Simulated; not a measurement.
# [NH4]+ (ammonium): CCSD(T)/def2-TZVPP

Aim: the vertical singlet–triplet gap of [NH4]+ (ammonium) at CCSD(T)/def2-TZVPP, from 2 runs. 

The calculation is run with an electronic-structure code.

**What is known from experiment.**

The rotational data for the gas-phase ion belong to the deuterated isotopologue $\mathrm{NH_3D^+}$, a prolate symmetric top. Its ground-state constant is $B_0 = 131412.1315 \pm 0.013$ MHz ($1\sigma$), from millimetre-wave action spectroscopy of ions in a 4 K trap, fitted together with earlier ro-vibrational data [2]. The $J_K = 1_0$–$0_0$ frequency, equal to $2B_0 - 4D_J$, is $262817 \pm 6$ MHz ($3\sigma$), derived from infrared laser spectra, in a discharge, of the isotopologue's $\nu_4$ band, which is an N–H stretch and not the bend that carries this label in $\mathrm{NH_4^+}$ [1]. Zero-point motion places $B_0$ slightly below the equilibrium constant.

The vibrational values come from infrared spectra of ions in ices. The $\nu_4$ bend lies near 1450 cm$^{-1}$ in unphotolysed HNCO/NH$_3$ ice warmed to 120 K [4], near 1475 cm$^{-1}$ in photolysed H$_2$O/CO$_2$/NH$_3$/O$_2$ ices at 160 K [4], and near 1490 cm$^{-1}$ in ion-irradiated H$_2$O:NH$_3$:CO ice at 13 K [3]. Differences in matrix, counterion and temperature may explain the spread. A broad feature at 3000 cm$^{-1}$ in the HNCO/NH$_3$ ice is assigned to $\nu_1$, following earlier literature, and blends with overtones and combinations [4]. That stretch is infrared-inactive in the free tetrahedral ion, so the feature is a doubtful measure of its frequency.

Sources

[1] "Improved determination of the 1(0)-0(0) rotational frequency of NH3D+ from the high resolution spectrum of the v4 infrared band" (2013, arXiv:1306.3792)
[2] "Laboratory rotational ground state transitions of NH$_3$D$^+$ and CF$^+$" (2016, arXiv:1607.02369)
[3] "Radiolysis of ammonia-containing ices by energetic, heavy and highly charged ions inside dense astrophysical environments" (2009, arXiv:0910.3595)
[4] "Origin of the 6.85 micron band near young stellar objects: The ammonium ion (NH4+) revisited" (2002, arXiv:astro-ph/0212230)

The runs below aren't set against these values.

### 1 The system as given

[NH4]+ has 5 atoms, charge +1, and is taken as a singlet. As SMILES, `[NH4+]`. Geometry: relaxed at PBE0-D4/def2-TZVP.

Bond lengths: N1–H2 1.024 Å, N1–H3 1.024 Å, N1–H4 1.024 Å, N1–H5 1.024 Å. Angles: H2–N1–H3 109.5°, H2–N1–H4 109.5°, H2–N1–H5 109.5°, H3–N1–H4 109.5°, H3–N1–H5 109.5°, H4–N1–H5 109.5°.

### 2 A single-point energy at CCSD(T)/def2-TZVPP

in.yaml

```yaml
crystal:
  periodic: [false, false, false]
  atoms:
    - {symbol: "N", position_ang: [0.000010, 0.000010, -0.000000]}
    - {symbol: H, position_ang: [0.453330, -0.447860, 0.801010]}
    - {symbol: H, position_ang: [-0.972430, 0.216180, 0.235210]}
    - {symbol: H, position_ang: [0.023940, -0.633460, -0.803650]}
    - {symbol: H, position_ang: [0.495160, 0.865130, -0.232580]}
basis:
  gaussian:
    orbitals: def2-TZVPP
total_charge: 1
correlation:
  method: ccsd_t
  frozen_orbitals: {H: 0, "N": 1}
accuracy: high
scf:
  omitted_lower_state_checks: [cluster_reference, increment]
```

Command:

```bash
dft run in.yaml --threads 1 --pin off --max-ram 3480MiB --events-out events.jsonl --progress --plain --runs-dir runs
```

Standard output, cut to the lines that bear on the results:

```text
Warning: RAYON_NUM_THREADS=1 ignored (pool sized by the plan → 1); use --threads N
Functional definition: HF
  name "HF"
[...]
1521 factors; integrals over basis functions are off by at most 3.6e-9 eV
[...]
mean field -1539.24046092 eV, -56.5660436042 hartree, gradient 8.6e-9 eV, S^2 0.000000; 0 other end points of the search recorded, 0 dependent functions left out
1 core orbitals not correlated: weight in the atoms' cores, before any rotation towards them, 1.000 or more for the frozen orbitals, at most 0.000 for the correlated occupied ones
reference -1539.24046092 eV, -56.5660436042 hartree; 4, 4 occupied and 82, 82 virtual orbitals, 1521 factors
second order -6.21659024 eV of doubles, -0.00000000 eV of singles
cycle   1  -6.48726473 eV  change   -2.7e-1 eV  update   3.6e-2
[...]
cycle  17  -6.63539220 eV  change  -3.3e-10 eV  update  4.9e-10
perturbative correction -0.17715466 eV, -0.0065103137 hartree
Total energy: -1546.05300779 eV, -56.8164000838 hartree
Checks for a lower state left out: cluster_reference, increment
```

Run time: 4.8 s. Hardware: 1 thread of Arm Neoverse V1, shared host; peak memory 0.51 GiB.

### 3 The triplet

job.yaml

```yaml
crystal:
  periodic: [false, false, false]
  atoms:
    - {symbol: "N", position_ang: [0.000010, 0.000010, -0.000000]}
    - {symbol: H, position_ang: [0.453330, -0.447860, 0.801010]}
    - {symbol: H, position_ang: [-0.972430, 0.216180, 0.235210]}
    - {symbol: H, position_ang: [0.023940, -0.633460, -0.803650]}
    - {symbol: H, position_ang: [0.495160, 0.865130, -0.232580]}
basis:
  gaussian: {orbitals: def2-TZVPP}
total_charge: 1
magnetization: {spin_polarized: true, initial_magnetization: 2}
correlation: {method: ccsd_t, frozen_orbitals: {H: 0, "N": 1}}
accuracy: high
scf: {omitted_lower_state_checks: [cluster_reference, increment]}
```

Command:

```bash
dft run job.yaml --threads 1 --pin off --max-ram 3480MiB --events-out events.jsonl --progress --plain --runs-dir runs
```

Standard output, cut to the lines that bear on the results:

```text
Warning: RAYON_NUM_THREADS=1 ignored (pool sized by the plan → 1); use --threads N
Functional definition: HF
  name "HF"
[...]
1521 factors; integrals over basis functions are off by at most 3.6e-9 eV
[...]
mean field -1525.31071913 eV, -56.0541350354 hartree, gradient 2.6e-8 eV, S^2 2.006744; 6 other end points of the search recorded, 0 dependent functions left out
1 core orbitals not correlated: weight in the atoms' cores, before any rotation towards them, 1.000 or more for the frozen orbitals, at most 0.000 for the correlated occupied ones
reference -1525.31071913 eV, -56.0541350354 hartree; 5, 3 occupied and 81, 83 virtual orbitals, 1521 factors
second order -5.34372031 eV of doubles, -0.00000000 eV of singles
cycle   1  -5.69807451 eV  change   -3.5e-1 eV  update   4.8e-2
[...]
cycle  34  -5.91002569 eV  change  -1.1e-11 eV  update  8.8e-10
perturbative correction -0.18120484 eV, -0.0066591550 hartree
Total energy: -1531.40194966 eV, -56.2779836286 hartree
Checks for a lower state left out: cluster_reference, increment
```

Run time: 20 s. Hardware: 1 thread of Arm Neoverse V1, shared host; peak memory 0.94 GiB.

### 4 Results

Level: CCSD(T)/def2-TZVPP, 1 core orbital frozen.

```
                                           quantity         value
                              singlet: total energy  -56.81640 Eh
singlet: correlation energy (1 core orbital frozen)    -250.4 mEh
                            singlet: (T) correction     -6.51 mEh
                             singlet: T1 diagnostic         0.005
                              triplet: total energy  -56.27798 Eh
triplet: correlation energy (1 core orbital frozen)    -223.8 mEh
                            triplet: (T) correction     -6.66 mEh
         triplet: ⟨S²⟩ of the reference determinant         2.007
                             triplet: T1 diagnostic         0.047
   vertical energy of the triplet above the singlet     14.651 eV
```

What this shows: At this shape the triplet lies 14.65 eV (1414 kJ/mol) above the singlet. The triples (singlet) make up 2.6 % of the correlation energy. The T1 diagnostic (triplet) of 0.047 is above the customary mark for such species, so a single reference may not serve. The triples (triplet) make up 3.0 % of the correlation energy.
